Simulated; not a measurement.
In the unnamed program at the PBEsol level (PAW), HfO$_{2}$ in the monoclinic phase (P2_1/c; Hf on 4e, O on 4e, O on 4e) relaxes to a = 5.096 Å, b = 5.178 Å, c = 5.271 Å, β = 99.6°. Against the elements it lies at -3.52 eV/atom, with no fitted shifts.

It is gapped at this level: 3.97 eV (indirect). Gap from PBEsol with spin–orbit coupling: 3.97 eV. The electron mass is 0.97, 0.97, 3.4 mₑ (principal values).

The elastic constants imply a Debye temperature near 463 K. Born charges are Hf +5.15, O -2.60 to -2.55 e.

Measured, for comparison: gap (eV) 5.70 [temperature not stated; as given in Kamal Choudhary, Qin Zhang, Andrew C.E. Reid et al., Scientific Data (2018), arXiv:1804.01032] against 3.97 (3.97 with spin–orbit coupling). The calculation is for a static lattice.

The cell was relaxed with PBEsol under the symmetry of its start. The run is not spin-polarised. The references are the lowest solids computed at this level, not always the standard phases (solids in place of the gases). Spin–orbit coupling is left out wherever it is not named.

Potentials: the earlier of the program's two PAW sets. The files were generated under PBE; for other functionals the program regenerates the frozen cores, and for LDA and PBEsol the local potential too.
